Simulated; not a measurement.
# The phosphorus atom (quartet): wave-function methods side by side, 6-31++G**, part 2 of 2

Gaussian basis; 6-31++G**, core rule «outside noble gas», up to 5 orbitals frozen.

### 12 CASSCF and MRCISD+Q, 5 electrons in 4 orbitals

The input, in.yaml:

```yaml
crystal:
  periodic: [false, false, false]
  atoms:
    - {symbol: P, position_ang: [0.000000, 0.000000, 0.000000]}
basis:
  gaussian: {orbitals: "6-31++G**"}
magnetization: {spin_polarized: false, initial_magnetization: 3}
correlation: {method: fic_mrcisd_q, electrons: outside_noble_gas, active_space: {window: {electrons: 5, orbitals: 4}, shells: [{species: P, l: s, shell: 3}, {species: P, l: p, shell: 3}]}}
```

The run is started by

```
> dft run in.yaml --threads 1 --pin off --events-out ev --progress --plain --max-ram 2393MiB
```

Output:

```text
Functional definition: HF
  name "HF"
  cite "Fock, Z. Phys. 61, 126 (1930) doi:10.1007/BF01340294"
  parent pbe
  exchange = exact_x
  correlation = 0
161 factors; integrals over basis functions are off by at most 2.9e-8 eV
mean field evaluation 1: about -9270.2501 eV, gradient 4.7e0 eV
mean field evaluation 2: about -9270.2501 eV, gradient 4.7e0 eV
mean field evaluation 4: about -9270.6546 eV, gradient 5.5e-1 eV
mean field evaluation 8: about -9270.6560 eV, gradient 8.0e-5 eV
mean field -9270.65597968 eV, -340.6903233769 hartree, gradient 1.5e-6 eV, S^2 3.750000; 0 other end points of the search recorded, 0 dependent functions left out
reference -9270.65597968 eV, -340.6903233769 hartree; 9, 6 occupied and 14, 17 virtual orbitals, 161 factors
state -9270.65597968 eV, -340.6903233769 hartree
contracted CI cycle   1: correlation 0.00000000 eV, 0.0000000000 hartree, residual 9.78e0 eV
contracted CI cycle   2: correlation -1.94356365 eV, -0.0714246468 hartree, residual 1.23e0 eV
contracted CI cycle   3: correlation -1.97757038 eV, -0.0726743711 hartree, residual 1.49e-1 eV
contracted CI cycle   4: correlation -1.97814981 eV, -0.0726956647 hartree, residual 2.51e-2 eV
contracted CI cycle   5: correlation -1.97816920 eV, -0.0726963774 hartree, residual 4.72e-3 eV
contracted CI cycle   6: correlation -1.97816966 eV, -0.0726963942 hartree, residual 1.04e-3 eV
contracted CI cycle   7: correlation -1.97816968 eV, -0.0726963950 hartree, residual 1.70e-4 eV
state -9270.65597968 eV, -340.6903233769 hartree; corrected -9272.72262972 eV, -340.7662713652 hartree
Total energy: -9272.72262972 eV, -340.7662713652 hartree
Checks for a lower state left out: starts, orbital_swaps
```

Run time: 0.21 s. Hardware: 1 thread of Arm Neoverse V2, shared host.

From the report: 1 determinant; active occupations 2.00, 1.00, 1.00, 1.00.

### 13 CASSCF and MRCISD+Q(relaxed), 5 electrons in 4 orbitals

The input, in.yaml:

```yaml
crystal:
  periodic: [false, false, false]
  atoms:
    - {symbol: P, position_ang: [0.000000, 0.000000, 0.000000]}
basis:
  gaussian: {orbitals: "6-31++G**"}
magnetization: {spin_polarized: false, initial_magnetization: 3}
correlation: {method: fic_mrcisd_q_relaxed, electrons: outside_noble_gas, active_space: {window: {electrons: 5, orbitals: 4}, shells: [{species: P, l: s, shell: 3}, {species: P, l: p, shell: 3}]}}
```

Launched as before.

Output:

```text
Functional definition: HF
  name "HF"
  cite "Fock, Z. Phys. 61, 126 (1930) doi:10.1007/BF01340294"
  parent pbe
  exchange = exact_x
  correlation = 0
161 factors; integrals over basis functions are off by at most 2.9e-8 eV
mean field evaluation 1: about -9270.2501 eV, gradient 4.7e0 eV
mean field evaluation 2: about -9270.2501 eV, gradient 4.7e0 eV
mean field evaluation 4: about -9270.6546 eV, gradient 5.5e-1 eV
mean field evaluation 8: about -9270.6560 eV, gradient 8.0e-5 eV
mean field -9270.65597968 eV, -340.6903233769 hartree, gradient 1.5e-6 eV, S^2 3.750000; 0 other end points of the search recorded, 0 dependent functions left out
reference -9270.65597968 eV, -340.6903233769 hartree; 9, 6 occupied and 14, 17 virtual orbitals, 161 factors
state -9270.65597968 eV, -340.6903233769 hartree
contracted CI cycle   1: correlation 0.00000000 eV, 0.0000000000 hartree, residual 9.78e0 eV
contracted CI cycle   2: correlation -1.94356365 eV, -0.0714246468 hartree, residual 1.23e0 eV
contracted CI cycle   3: correlation -1.97757038 eV, -0.0726743711 hartree, residual 1.49e-1 eV
contracted CI cycle   4: correlation -1.97814981 eV, -0.0726956647 hartree, residual 2.51e-2 eV
contracted CI cycle   5: correlation -1.97816920 eV, -0.0726963774 hartree, residual 4.72e-3 eV
contracted CI cycle   6: correlation -1.97816966 eV, -0.0726963942 hartree, residual 1.04e-3 eV
contracted CI cycle   7: correlation -1.97816968 eV, -0.0726963950 hartree, residual 1.70e-4 eV
state -9270.65597968 eV, -340.6903233769 hartree; corrected -9272.72262972 eV, -340.7662713652 hartree
Total energy: -9272.72262972 eV, -340.7662713652 hartree
Checks for a lower state left out: starts, orbital_swaps
```

Wall time 0.39 s (1 thread of Arm Neoverse V2, shared host).

From the report: 1 determinant; active occupations 2.00, 1.00, 1.00, 1.00.

### 14 CASSCF and NEVPT4(SD), 5 electrons in 4 orbitals

The input, in.yaml:

```yaml
crystal:
  periodic: [false, false, false]
  atoms:
    - {symbol: P, position_ang: [0.000000, 0.000000, 0.000000]}
basis:
  gaussian: {orbitals: "6-31++G**"}
magnetization: {spin_polarized: false, initial_magnetization: 3}
correlation: {method: fic_nevpt4_sd, electrons: outside_noble_gas, active_space: {window: {electrons: 5, orbitals: 4}, shells: [{species: P, l: s, shell: 3}, {species: P, l: p, shell: 3}]}}
```

Same command.

Output:

```text
Functional definition: HF
  name "HF"
  cite "Fock, Z. Phys. 61, 126 (1930) doi:10.1007/BF01340294"
  parent pbe
  exchange = exact_x
  correlation = 0
161 factors; integrals over basis functions are off by at most 2.9e-8 eV
mean field evaluation 1: about -9270.2501 eV, gradient 4.7e0 eV
mean field evaluation 2: about -9270.2501 eV, gradient 4.7e0 eV
mean field evaluation 4: about -9270.6546 eV, gradient 5.5e-1 eV
mean field evaluation 8: about -9270.6560 eV, gradient 8.0e-5 eV
mean field -9270.65597968 eV, -340.6903233769 hartree, gradient 1.5e-6 eV, S^2 3.750000; 0 other end points of the search recorded, 0 dependent functions left out
reference -9270.65597968 eV, -340.6903233769 hartree; 9, 6 occupied and 14, 17 virtual orbitals, 161 factors
state -9270.65597968 eV, -340.6903233769 hartree
state -9270.65597968 eV, -340.6903233769 hartree; corrected -9272.68140815 eV, -340.7647565003 hartree
Total energy: -9272.68140815 eV, -340.7647565003 hartree
Checks for a lower state left out: starts, orbital_swaps
```

Run time: 0.21 s. Hardware: 1 thread of Arm Neoverse V2, shared host.

From the report: 1 determinant; active occupations 2.00, 1.00, 1.00, 1.00.

### 15 CASSCF and NEVPT2, 5 electrons in 4 orbitals

The input, in.yaml:

```yaml
crystal:
  periodic: [false, false, false]
  atoms:
    - {symbol: P, position_ang: [0.000000, 0.000000, 0.000000]}
basis:
  gaussian: {orbitals: "6-31++G**"}
magnetization: {spin_polarized: false, initial_magnetization: 3}
correlation: {method: sc_nevpt2, electrons: outside_noble_gas, active_space: {window: {electrons: 5, orbitals: 4}, shells: [{species: P, l: s, shell: 3}, {species: P, l: p, shell: 3}]}}
```

The command is unchanged.

Output:

```text
Functional definition: HF
  name "HF"
  cite "Fock, Z. Phys. 61, 126 (1930) doi:10.1007/BF01340294"
  parent pbe
  exchange = exact_x
  correlation = 0
161 factors; integrals over basis functions are off by at most 2.9e-8 eV
mean field evaluation 1: about -9270.2501 eV, gradient 4.7e0 eV
mean field evaluation 2: about -9270.2501 eV, gradient 4.7e0 eV
mean field evaluation 4: about -9270.6546 eV, gradient 5.5e-1 eV
mean field evaluation 8: about -9270.6560 eV, gradient 8.0e-5 eV
mean field -9270.65597968 eV, -340.6903233769 hartree, gradient 1.5e-6 eV, S^2 3.750000; 0 other end points of the search recorded, 0 dependent functions left out
reference -9270.65597968 eV, -340.6903233769 hartree; 9, 6 occupied and 14, 17 virtual orbitals, 161 factors
state -9270.65597968 eV, -340.6903233769 hartree
state -9270.65597968 eV, -340.6903233769 hartree; corrected -9272.22179674 eV, -340.7478660925 hartree
Total energy: -9272.22179674 eV, -340.7478660925 hartree
Checks for a lower state left out: starts, orbital_swaps
```

It took 0.09 s on 1 thread of Arm Neoverse V2, shared host.

From the report: 1 determinant; active occupations 2.00, 1.00, 1.00, 1.00.

### 16 How many determinants matter

Natural occupations of the CASSCF valence state about the gap (report; correlated orbitals 1 to 4): 2.000, 1.000, 1.000, 1.000. The count of effectively unpaired electrons, Σ n²(2 − n)², is 3.00; a single determinant of this spin has 3.

### 17 Misses and costs

The yardstick is UCCSDTQ, where the cluster series has nearly closed. Rows without a time come out of other runs: HF, MP2 and CCSD of CCSD(T), CCSDT of CCSDT(Q), CASSCF and MRCISD of the multireference runs.

Differences are taken before rounding.

| method | energy from the lowest RHF (meV) | from UCCSDTQ (meV) | time |
| --- | --- | --- | --- |
| RHF | 0.0 | +2032.2 |  |
| UHF | -7.7 | +2024.5 |  |
| RMP2 | -1561.2 | +471.1 |  |
| UMP2 | -1562.3 | +470.0 |  |
| CISD | -1982.1 | +50.2 | 0.3 s |
| RCCSD | -1995.6 | +36.6 |  |
| UCCSD | -1995.8 | +36.5 |  |
| RCCSD(T) | -2022.9 | +9.4 | 0.21 s |
| UCCSD(T) | -2023.2 | +9.1 | 0.18 s |
| BCCD(T) | -2022.6 | +9.6 | 0.24 s |
| RCCSDT | -2030.6 | +1.7 |  |
| UCCSDT | -2030.8 | +1.4 |  |
| CISDTQ | -2031.5 | +0.7 | 1.2 s |
| RCCSDT(Q) | -2031.7 | +0.6 | 0.94 s |
| UCCSDT(Q) | -2031.9 | +0.3 | 0.88 s |
| RCCSDTQ | -2032.0 | +0.3 | 3.5 s |
| UCCSDTQ | -2032.2 | 0 | 3.5 s |
| CASSCF valence | 0.0 | +2032.2 |  |
| NEVPT2 valence | -1565.8 | +466.4 | 0.09 s |
| NEVPT4(SD) valence | -2025.4 | +6.8 | 0.21 s |
| MRCISD valence | -1978.2 | +54.1 |  |
| MRCISD+Q valence | -2066.7 | -34.4 | 0.21 s |
| MRCISD+Q(relaxed) valence | -2066.7 | -34.4 | 0.39 s |

Among the levels timed on like hardware and quicker than the yardstick, those that no quicker one beats, quickest first: NEVPT2 valence (0.09 s, +466.4 meV); UCCSD(T) (0.18 s, +9.1 meV); NEVPT4(SD) valence (0.21 s, +6.8 meV); UCCSDT(Q) (0.88 s, +0.3 meV); RCCSDTQ (3.5 s, +0.3 meV). Runs this short are mostly start-up, so their order is noise.

### 18 Results

What follows sums up all 2 parts.

```
                         quantity                                                                                                                                                              value
     UCCSDTQ below the RHF energy                                                                                                                                                         -2.0322 eV
                RMP2 from UCCSDTQ                                                                                                                                                         +471.1 meV
                UMP2 from UCCSDTQ                                                                                                                                                         +470.0 meV
               RCCSD from UCCSDTQ                                                                                                                                                          +36.6 meV
            RCCSD(T) from UCCSDTQ                                                                                                                                                           +9.4 meV
            UCCSD(T) from UCCSDTQ                                                                                                                                                           +9.1 meV
           RCCSDT(Q) from UCCSDTQ                                                                                                                                                           +0.6 meV
           UCCSDT(Q) from UCCSDTQ                                                                                                                                                           +0.3 meV
      NEVPT2 valence from UCCSDTQ                                                                                                                                                         +466.4 meV
  NEVPT4(SD) valence from UCCSDTQ                                                                                                                                                           +6.8 meV
    MRCISD+Q valence from UCCSDTQ                                                                                                                                                          -34.4 meV
levels within 1 kcal/mol (43 meV)  RCCSD, UCCSD, RCCSD(T), UCCSD(T), BCCD(T), RCCSDT, UCCSDT, CISDTQ, RCCSDT(Q), UCCSDT(Q), RCCSDTQ, NEVPT4(SD) valence, MRCISD+Q valence, MRCISD+Q(relaxed) valence
                    T1 diagnostic                                                                                                                                                              0.007
   effectively unpaired electrons                                                                                                                                                               3.00
```

**Reading.** RCCSD(T) misses by +9.4 meV, 0.5 % of the correlation energy. One determinant dominates. Of the multireference levels listed NEVPT4(SD) valence comes nearest in total energy (+6.8 meV), which doesn't show that its space is the better one. These misses are within one basis, not against nature; the frozen cores of restricted and unrestricted runs differ, which can shift their rows.
